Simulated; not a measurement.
# C₂H₅NO: one molecule under many settings

How do the results and run time of C₂H₅NO respond when the settings are drawn wide?

Program: an electronic-structure code, Gaussian basis. Level of theory: the settings change from run to run. These are calculated values, not measurements.

**1. The geometry**

An earlier PBE0-D4 in a triple-zeta def2 set relaxation fixed the geometry.

SMILES `NC1CO1`, 9 atoms, charge 0, spin multiplicity 1.

Atoms are counted from 1 here; the program's logs count them from 0.

Bond lengths: N1–C2 1.406 Å, N1–H5 1.012 Å, N1–H6 1.012 Å, C2–C3 1.451 Å, C2–O4 1.433 Å, C2–H7 1.087 Å, C3–O4 1.424 Å, C3–H8 1.088 Å, C3–H9 1.089 Å. Angles: C2–N1–H5 111.8°, C2–N1–H6 111.7°, H5–N1–H6 108.7°, N1–C2–C3 121.9°, N1–C2–O4 120.4°, N1–C2–H7 113.0°, C3–C2–O4 59.2°, C3–C2–H7 118.7°, O4–C2–H7 113.2°, C2–C3–O4 59.8°, C2–C3–H8 120.6°, C2–C3–H9 118.8°, O4–C3–H8 115.8°, O4–C3–H9 115.3°, H8–C3–H9 114.9°, C2–O4–C3 61.0°.

Coordinates:

```
N    -0.9177    0.9364   -0.3809
C     0.2374    0.3919    0.2065
C     0.3898   -1.0352    0.4212
O     1.1574   -0.3747   -0.5803
H    -1.3606    0.2841   -1.0146
H    -0.7137    1.7902   -0.8838
H     0.7290    1.0782    0.8915
H     0.9484   -1.4102    1.2756
H    -0.3816   -1.7070    0.0477
```

**2. LC-wPBE/def2-SVPD**

Options: a grid of angular degree 23.

The input, in.yaml:

```yaml
crystal:
  periodic: [false, false, false]
  atoms:
    - {symbol: N, position_ang: [-0.917680, 0.936418, -0.380949]}
    - {symbol: C, position_ang: [0.237421, 0.391927, 0.206496]}
    - {symbol: C, position_ang: [0.389782, -1.035190, 0.421222]}
    - {symbol: O, position_ang: [1.157441, -0.374704, -0.580323]}
    - {symbol: H, position_ang: [-1.360614, 0.284148, -1.014622]}
    - {symbol: H, position_ang: [-0.713741, 1.790203, -0.883780]}
    - {symbol: H, position_ang: [0.729013, 1.078248, 0.891539]}
    - {symbol: H, position_ang: [0.948427, -1.410226, 1.275643]}
    - {symbol: H, position_ang: [-0.381649, -1.707025, 0.047672]}
basis:
  gaussian: {orbitals: def2-SVPD, final_grid: {core_spheres: 8, valence_spheres: 7, degree: 23}}
hamiltonian: {xc: {name: LC-wPBE}}
```

Started as:

```console
> dft run in.yaml --threads 2 --pin off --events-out ev --progress --plain --max-ram 4352MiB
```

What it wrote:

```text
Functional definition: LC-wPBE
  name "LC-wPBE"
  cite "Vydrov & Scuseria, J. Chem. Phys. 125, 234109 (2006) doi:10.1063/1.2409292"
  cite "Heyd & Scuseria, J. Chem. Phys. 120, 7274 (2004) doi:10.1063/1.1668634"
  cite "Ernzerhof & Perdew, J. Chem. Phys. 109, 3313 (1998) doi:10.1063/1.476928"
  cite "Perdew, Burke & Ernzerhof, Phys. Rev. Lett. 77, 3865 (1996) doi:10.1103/PhysRevLett.77.3865"
  parent pbe
  parameter omega = 0.4/bohr
  exchange = pbe_x_sr(omega) + exact_x_lr(omega)
  correlation = pbe_c
1018 factors; their error is unknown
486 factors; integrals over basis functions are off by at most 1.6e-5 eV
mean field evaluation 1: about -5680.6702 eV, gradient 4.3e1 eV
mean field evaluation 2: about -5681.4234 eV, gradient 4.2e1 eV
mean field evaluation 4: about -5684.3487 eV, gradient 2.3e0 eV
mean field evaluation 8: about -5684.3587 eV, gradient 2.8e-2 eV
mean field evaluation 16: about -5684.2845 eV, gradient 4.6e-5 eV
mean field -5684.28445469 eV, -208.8936007633 hartree, gradient 4.6e-5 eV, S^2 0.000000; 0 other end points of the search recorded, 0 dependent functions left out
reference -5684.28445469 eV, -208.8936007636 hartree; 16, 16 occupied and 107, 107 virtual orbitals, 1018 factors
Total energy: -5684.28445469 eV, -208.8936007636 hartree
```

Run time: 1.1 s. Hardware: 2 threads of Arm Neoverse V1, shared host.

**3. B2GP-PLYP/STO-3G**

Set apart from the defaults: charge -1, multiplicity 2.

Edit in.yaml of step 2 so:

```diff
@@ -13,3 +13,6 @@
 basis:
-  gaussian: {orbitals: def2-SVPD, final_grid: {core_spheres: 8, valence_spheres: 7, degree: 23}}
-hamiltonian: {xc: {name: LC-wPBE}}
+  gaussian: {orbitals: STO-3G}
+total_charge: -1
+magnetization: {spin_polarized: true, initial_magnetization: 1}
+hamiltonian: {xc: {name: B2GP-PLYP}}
+output: {forces: true}
```

Launched as before.

What it wrote, cut to the lines that bear on the results:

```text
Functional definition: B2GP-PLYP
  name "B2GP-PLYP"
  cite "Karton, Tarnopolsky, Lamère, Schatz & Martin, J. Phys. Chem. A 112, 12868 (2008) doi:10.1021/jp801805p"
  cite "Becke, Phys. Rev. A 38, 3098 (1988) doi:10.1103/PhysRevA.38.3098"
  cite "Lee, Yang & Parr, Phys. Rev. B 37, 785 (1988) doi:10.1103/PhysRevB.37.785"
[...]
356 factors; integrals over basis functions are off by at most 2.4e-5 eV
[...]
mean field -5592.67667709 eV, -205.5270770307 hartree, gradient 8.6e-6 eV, S^2 0.766047; 0 other end points of the search recorded, 0 dependent functions left out
4 core orbitals not correlated: weight in the atoms' cores, before any rotation towards them, 1.000 or more for the frozen orbitals, at most 0.000 for the correlated occupied ones
reference -5592.67674794 eV, -205.5270796343 hartree; 13, 12 occupied and 8, 9 virtual orbitals, 356 factors
second order -5.48313407 eV of doubles, -0.00000000 eV of singles
[...]
Total energy: -5594.65067620 eV, -205.5996201600 hartree
Atom 0 at    -0.917680     0.936418    -0.380949 Å, force    -2.958676     1.142150     2.271666 eV/Å
Atom 1 at     0.237421     0.391927     0.206496 Å, force    -0.455972     8.046657     2.492648 eV/Å
Atom 2 at     0.389782    -1.035190     0.421222 Å, force    -2.372271   -10.541615     5.343495 eV/Å
Atom 3 at     1.157441    -0.374704    -0.580323 Å, force     6.005887     0.734885    -7.020043 eV/Å
Atom 4 at    -1.360614     0.284148    -1.014622 Å, force    -0.395541    -1.026061    -1.350244 eV/Å
Atom 5 at    -0.713741     1.790203    -0.883780 Å, force     0.375324     2.139209    -2.511943 eV/Å
Atom 6 at     0.729013     1.078248     0.891539 Å, force    -0.207809     0.615939     0.454449 eV/Å
Atom 7 at     0.948427    -1.410226     1.275643 Å, force     0.148432    -0.545976     0.234220 eV/Å
Atom 8 at    -0.381649    -1.707025     0.047672 Å, force    -0.139374    -0.565189     0.085752 eV/Å
Dipole moment:    -0.168087     0.207009    -0.280635 e Å
```

Wall time 2.2 s (2 threads of Arm Neoverse V1, shared host).

Largest force 12.054 eV/Å, ⟨S²⟩ 0.766.

**4. CAM-B3LYP/ANO-RCC-VTZP**

This run has charge +1, multiplicity 2, atoms shaken by 0.03 Å, high accuracy.

The input, in.yaml:

```yaml
crystal:
  periodic: [false, false, false]
  atoms:
    - {symbol: N, position_ang: [-0.946987, 0.980238, -0.388527]}
    - {symbol: C, position_ang: [0.183493, 0.371242, 0.192978]}
    - {symbol: C, position_ang: [0.375524, -1.025529, 0.418019]}
    - {symbol: O, position_ang: [1.194048, -0.402774, -0.534501]}
    - {symbol: H, position_ang: [-1.331906, 0.277007, -0.983039]}
    - {symbol: H, position_ang: [-0.754198, 1.760666, -0.878333]}
    - {symbol: H, position_ang: [0.767454, 1.086537, 0.905275]}
    - {symbol: H, position_ang: [1.011641, -1.426036, 1.299576]}
    - {symbol: H, position_ang: [-0.367040, -1.695934, 0.024147]}
basis:
  gaussian: {orbitals: ANO-RCC-VTZP}
total_charge: 1
magnetization: {spin_polarized: true, initial_magnetization: 1}
hamiltonian: {xc: {name: CAM-B3LYP}}
accuracy: high
output: {forces: true}
```

Launched as before.

What it wrote, cut to the lines that bear on the results:

```text
Functional definition: CAM-B3LYP
  name "CAM-B3LYP"
  cite "Yanai, Tew & Handy, Chem. Phys. Lett. 393, 51 (2004) doi:10.1016/j.cplett.2004.06.011"
  cite "Iikura, Tsuneda, Yanai & Hirao, J. Chem. Phys. 115, 3540 (2001) doi:10.1063/1.1383587"
  cite "Becke, Phys. Rev. A 38, 3098 (1988) doi:10.1103/PhysRevA.38.3098"
  cite "Lee, Yang & Parr, Phys. Rev. B 37, 785 (1988) doi:10.1103/PhysRevB.37.785"
  cite "Vosko, Wilk & Nusair, Can. J. Phys. 58, 1200 (1980) doi:10.1139/p80-159"
[...]
  # Exact exchange under (alpha + beta erf(omega r))/r, Becke's under what is left of 1/r.
[...]
3715 factors; integrals over basis functions are off by at most 3.1e-9 eV
578 factors; integrals over basis functions are off by at most 1.7e-9 eV
[...]
mean field -5683.86953298 eV, -208.8783526719 hartree, gradient 7.6e-8 eV, S^2 0.765699; 2 other end points of the search recorded, 0 dependent functions left out
[...]
Total energy: -5683.86955560 eV, -208.8783535031 hartree
Relativity: scalar
Atom 0 at    -0.946987     0.980238    -0.388527 Å, force     2.207411    -5.567829     1.005508 eV/Å
Atom 1 at     0.183493     0.371242     0.192978 Å, force     1.378991     4.930036     4.331539 eV/Å
Atom 2 at     0.375524    -1.025529     0.418019 Å, force     0.950538    -1.930732     1.508948 eV/Å
Atom 3 at     1.194048    -0.402774    -0.534501 Å, force    -0.982394    -0.259471    -1.909792 eV/Å
Atom 4 at    -1.331906     0.277007    -0.983039 Å, force    -1.318805    -0.224765    -0.770074 eV/Å
Atom 5 at    -0.754198     1.760666    -0.878333 Å, force     0.325814     4.145815    -1.622549 eV/Å
Atom 6 at     0.767454     1.086537     0.905275 Å, force    -1.343930    -1.335698    -1.334791 eV/Å
Atom 7 at     1.011641    -1.426036     1.299576 Å, force    -1.343565     0.976448    -1.027081 eV/Å
Atom 8 at    -0.367040    -1.695934     0.024147 Å, force     0.125939    -0.733804    -0.181708 eV/Å
Dipole moment:    -0.312162     0.078595     0.055956 e Å
```

It took 4.3 min on 2 threads of Arm Neoverse V1, shared host; peak memory 1.6 GiB.

Largest force 6.706 eV/Å, ⟨S²⟩ 0.766.

**5. wB97X-V/pcseg-2**

The input, in.yaml:

```yaml
crystal:
  periodic: [false, false, false]
  atoms:
    - {symbol: N, position_ang: [-0.917680, 0.936418, -0.380949]}
    - {symbol: C, position_ang: [0.237421, 0.391927, 0.206496]}
    - {symbol: C, position_ang: [0.389782, -1.035190, 0.421222]}
    - {symbol: O, position_ang: [1.157441, -0.374704, -0.580323]}
    - {symbol: H, position_ang: [-1.360614, 0.284148, -1.014622]}
    - {symbol: H, position_ang: [-0.713741, 1.790203, -0.883780]}
    - {symbol: H, position_ang: [0.729013, 1.078248, 0.891539]}
    - {symbol: H, position_ang: [0.948427, -1.410226, 1.275643]}
    - {symbol: H, position_ang: [-0.381649, -1.707025, 0.047672]}
basis:
  gaussian: {orbitals: pcseg-2}
hamiltonian: {xc: {name: wB97X-V}}
output: {forces: true}
```

Launched as before.

What it wrote, cut to the lines that bear on the results:

```text
Functional definition: wB97X-V
  name "wB97X-V"
  cite "Mardirossian & Head-Gordon, Phys. Chem. Chem. Phys. 16, 9904 (2014) doi:10.1039/C3CP54374A"
  cite "Becke, J. Chem. Phys. 107, 8554 (1997) doi:10.1063/1.475007"
  cite "Vydrov & Van Voorhis, J. Chem. Phys. 133, 244103 (2010) doi:10.1063/1.3521275"
[...]
      + integral(e_c_pw_opposite_spin*poly(b97_u_opposite, cos0, cos1)) + vv10(b, c)
886 factors; their error is unknown
243 factors; integrals over basis functions are off by at most 8.1e-6 eV
[...]
mean field -5691.82245730 eV, -209.1706172498 hartree, gradient 1.6e-5 eV, S^2 0.000000; 0 other end points of the search recorded, 0 dependent functions left out
[...]
reference -5691.82245527 eV, -209.1706171753 hartree; 16, 16 occupied and 174, 174 virtual orbitals, 886 factors
Total energy: -5691.82245527 eV, -209.1706171753 hartree
Atom 0 at    -0.917680     0.936418    -0.380949 Å, force    -0.217408     0.102087    -0.202816 eV/Å
Atom 1 at     0.237421     0.391927     0.206496 Å, force     0.216289     0.051075     0.249550 eV/Å
Atom 2 at     0.389782    -1.035190     0.421222 Å, force    -0.085212    -0.214812     0.153634 eV/Å
Atom 3 at     1.157441    -0.374704    -0.580323 Å, force     0.107288     0.050263    -0.174805 eV/Å
Atom 4 at    -1.360614     0.284148    -1.014622 Å, force    -0.019887     0.000734     0.002453 eV/Å
Atom 5 at    -0.713741     1.790203    -0.883780 Å, force    -0.015759     0.005268     0.008251 eV/Å
Atom 6 at     0.729013     1.078248     0.891539 Å, force     0.005238    -0.003636    -0.014440 eV/Å
Atom 7 at     0.948427    -1.410226     1.275643 Å, force     0.001017     0.002336    -0.016314 eV/Å
Atom 8 at    -0.381649    -1.707025     0.047672 Å, force     0.008436     0.006686    -0.005513 eV/Å
Dipole moment:    -0.197226     0.029417     0.067621 e Å
```

It took 9 s on 2 threads of Arm Neoverse V1, shared host; peak memory 0.44 GiB.

Largest force 0.334 eV/Å, dipole 1.01 D.

[end of part 1 of 2]
